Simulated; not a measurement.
System: rock-salt LiBr. Method: r²SCANh (PAW).

Run with plane-wave cutoff 520 eV, 8×8×8 k mesh, Fermi–Dirac smearing 0.01 eV, scalar-relativistic PAW data made under PBE.

The direct gap at Γ against volume; x = 100 ln(V/20.460 Å³). One gap is withheld.

| V (Å³/atom) | x | gap (eV) |
|---|---|---|
| 19.437 | -5.13 | 6.793 |
| 19.901 | -2.77 | 6.666 |
| 20.460 | 0.00 | 6.523 |
| 20.972 | 2.47 | 6.401 |
| 21.483 | 4.88 | ? |

Q: Fit a straight line to the rows shown, give the volume deformation potential and predict the withheld gap.

A: Means of the 4 rows: x̄ = -1.357, ȳ = 6.5957 eV. Σ(x − x̄)(y − ȳ) = -1.6875 and Σ(x − x̄)² = 32.719, so the slope is -0.0516 eV per unit of x, and dE_g/d ln V = -5.2 eV. At x = 4.88: 6.5957 + (-0.0516) × (4.88 − (-1.357)) = 6.274 eV. The run gives 6.287 eV, 0.013 eV above the line, as the curve bends the same way over all rows.

Measured, for comparison: band gap 7.6 eV (temperature not stated, not corrected to a static lattice; as tabulated in Abedi et al. (2022), arXiv:2211.14644).

Spin–orbit coupling is not included.
